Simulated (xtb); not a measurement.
xtb input (GFN1-xTB):

```bash
xtb mol.xyz --gfn 1 --opt tight --chrg 0 --uhf 0
```
mol.xyz:
```
7

C     -0.00000000    -0.00000000     0.00000000
C     -0.00517784    -0.00003491     1.30012584
C      0.00517784     0.00003491    -1.30012584
H     -0.01084802     0.92621741     1.86315371
H     -0.00399217    -0.92631746     1.86313127
H      0.93368018     0.00347788    -1.85945350
H     -0.91884000    -0.00337783    -1.86683148
```

Output:

```
-----------------------------------------------------------
     |                   =====================                   |
     |                           x T B                           |
     |                   =====================                   |
     |                         S. Grimme                         |
     |          Mulliken Center for Theoretical Chemistry        |
     |                    University of Bonn                     |
      -----------------------------------------------------------

   xtb is free software: you can redistribute it and/or modify it under
   the terms of the GNU Lesser General Public License as published by
   the Free Software Foundation, either version 3 of the License, or
   (at your option) any later version.

   xtb is distributed in the hope that it will be useful,
   but WITHOUT ANY WARRANTY; without even the implied warranty of
   MERCHANTABILITY or FITNESS FOR A PARTICULAR PURPOSE.  See the
   GNU Lesser General Public License for more details.

   Cite this work as:
   * C. Bannwarth, E. Caldeweyher, S. Ehlert, A. Hansen, P. Pracht,
     J. Seibert, S. Spicher, S. Grimme, WIREs Comput. Mol. Sci., 2020, 11,
     e01493. DOI: 10.1002/wcms.1493

   for GFN2-xTB:
   * C. Bannwarth, S. Ehlert and S. Grimme., J. Chem. Theory Comput., 2019,
     15, 1652-1671. DOI: 10.1021/acs.jctc.8b01176
   for GFN1-xTB:
   * S. Grimme, C. Bannwarth, P. Shushkov, J. Chem. Theory Comput., 2017,
     13, 1989-2009. DOI: 10.1021/acs.jctc.7b00118
   for GFN0-xTB:
   * P. Pracht, E. Caldeweyher, S. Ehlert, S. Grimme, ChemRxiv, 2019, preprint.
     DOI: 10.26434/chemrxiv.8326202.v1
   for GFN-FF:
   * S. Spicher and S. Grimme, Angew. Chem. Int. Ed., 2020, 59, 15665-15673.
     DOI: 10.1002/anie.202004239

   for ALPB and GBSA implicit solvation:
   * S. Ehlert, M. Stahn, S. Spicher, S. Grimme, J. Chem. Theory Comput.,
     2021, 17, 4250-4261. DOI: 10.1021/acs.jctc.1c00471

   for ddCOSMO and CPCM-X implicit solvation:
   * M. Stahn, S. Ehlert, S. Grimme, J. Phys. Chem. A,
     2023, XX, XXXX-XXXX. DOI: 10.1021/acs.jpca.3c04382

   for DFT-D4:
   * E. Caldeweyher, C. Bannwarth and S. Grimme, J. Chem. Phys., 2017,
     147, 034112. DOI: 10.1063/1.4993215
   * E. Caldeweyher, S. Ehlert, A. Hansen, H. Neugebauer, S. Spicher,
     C. Bannwarth and S. Grimme, J. Chem. Phys., 2019, 150, 154122.
     DOI: 10.1063/1.5090222
   * E. Caldeweyher, J.-M. Mewes, S. Ehlert and S. Grimme, Phys. Chem. Chem. Phys.
     2020, 22, 8499-8512. DOI: 10.1039/D0CP00502A

   for sTDA-xTB:
   * S. Grimme and C. Bannwarth, J. Chem. Phys., 2016, 145, 054103.
     DOI: 10.1063/1.4959605

   in the mass-spec context:
   * V. Asgeirsson, C. Bauer and S. Grimme, Chem. Sci., 2017, 8, 4879.
[...]
         ::.................................................::
         :: SCC energy                -8.601037465100 Eh    ::
         :: -> electrostatic           0.000498814955 Eh    ::
         :: repulsion energy           0.186660393757 Eh    ::
         :: dispersion energy         -0.001426794572 Eh    ::
         :: halogen bond corr.         0.000000000000 Eh    ::
         :: add. restraining           0.000000000000 Eh    ::
         :: total charge               0.000000000000 e     ::
         :::::::::::::::::::::::::::::::::::::::::::::::::::::

           -------------------------------------------------
          |                Property Printout                |
           -------------------------------------------------

    * Orbital Energies and Occupations

         #    Occupation            Energy/Eh            Energy/eV
      -------------------------------------------------------------
         1        2.0000           -0.6426448             -17.4873
         2        2.0000           -0.6323483             -17.2071
         3        2.0000           -0.5718591             -15.5611
         4        2.0000           -0.5409023             -14.7187
         5        2.0000           -0.5409023             -14.7187
         6        2.0000           -0.5211806             -14.1820
         7        2.0000           -0.4342415             -11.8163
         8        2.0000           -0.4342415             -11.8163 (HOMO)
         9                         -0.2270809              -6.1792 (LUMO)
        10                         -0.2270808              -6.1792
        11                         -0.1146245              -3.1191
        12                         -0.1133607              -3.0847
        13                         -0.0638565              -1.7376
        14                         -0.0638565              -1.7376
        15                          0.2598596               7.0711
        16                          0.3342076               9.0943
        17                          0.3794711              10.3259
        18                          0.3794711              10.3259
        19                          0.4078659              11.0986
        20                          1.0326207              28.0990
      -------------------------------------------------------------
                  HL-Gap            0.2071606 Eh            5.6371 eV
             Fermi-level           -0.3306612 Eh           -8.9977 eV

  Mulliken/CM5 charges         n(s)   n(p)   n(d)
     1C     0.02303  0.00679   1.115  2.862  0.000
     2C    -0.10754 -0.20518   1.026  3.081  0.000
     3C    -0.10754 -0.20518   1.026  3.081  0.000
     4H     0.04801  0.10089   0.952  0.000  0.000
     5H     0.04801  0.10089   0.952  0.000  0.000
     6H     0.04801  0.10089   0.952  0.000  0.000
     7H     0.04801  0.10089   0.952  0.000  0.000

Wiberg/Mayer (AO) data.
largest (>0.10) Wiberg bond orders for each atom

 ---------------------------------------------------------------------------
     #   Z sym  total        # sym  WBO       # sym  WBO       # sym  WBO
Note: The following floating-point exceptions are signalling: IEEE_DENORMAL
normal termination of xtb
 ---------------------------------------------------------------------------
     1   6 C    3.980 --     2 C    1.978     3 C    1.978
     2   6 C    3.988 --     1 C    1.978     5 H    0.952     4 H    0.952
     3   6 C    3.988 --     1 C    1.978     7 H    0.952     6 H    0.952
     4   1 H    1.004 --     2 C    0.952
     5   1 H    1.004 --     2 C    0.952
     6   1 H    1.004 --     3 C    0.952
     7   1 H    1.004 --     3 C    0.952
 ---------------------------------------------------------------------------

Topologies differ in total number of bonds
Writing topology from bond orders to xtbtopo.mol

 dipole moment from electron density (au)
     X       Y       Z
   0.0000   0.0000   0.0000  total (Debye):    0.000

           -------------------------------------------------
          |                Geometry Summary                 |
           -------------------------------------------------

      molecular mass/u    :       40.0639707
   center of mass at/Å    :       -0.0000001      -0.0000001      -0.0000000
  moments of inertia/u·Å² :        0.3384657E+01   0.5629714E+02   0.5629714E+02
rotational constants/cm⁻¹ :        0.4980602E+01   0.2994403E+00   0.2994403E+00

 * 6 selected distances

     #   Z          #   Z                                           value/Å
     1   6 C        2   6 C                                       1.2974298
     1   6 C        3   6 C                                       1.2974298 (max)
     2   6 C        4   1 H                                       1.0829045
     2   6 C        5   1 H                                       1.0829045
     3   6 C        6   1 H                                       1.0829045 (min)
     3   6 C        7   1 H                                       1.0829045

 * 2 distinct bonds (by element types)

   Z      Z             #   av. dist./Å        max./Å        min./Å
   1 H    6 C           4     1.0829045     1.0829045     1.0829045
   6 C    6 C           2     1.2974298     1.2974298     1.2974298

optimized geometry written to: xtbopt.xyz

           -------------------------------------------------
          | TOTAL ENERGY               -8.415803865916 Eh   |
          | GRADIENT NORM               0.000106132317 Eh/α |
          | HOMO-LUMO GAP               5.637127262056 eV   |
           -------------------------------------------------

------------------------------------------------------------------------
------------------------------------------------------------------------
 total:
 SCF:
 ANC optimizer:
```
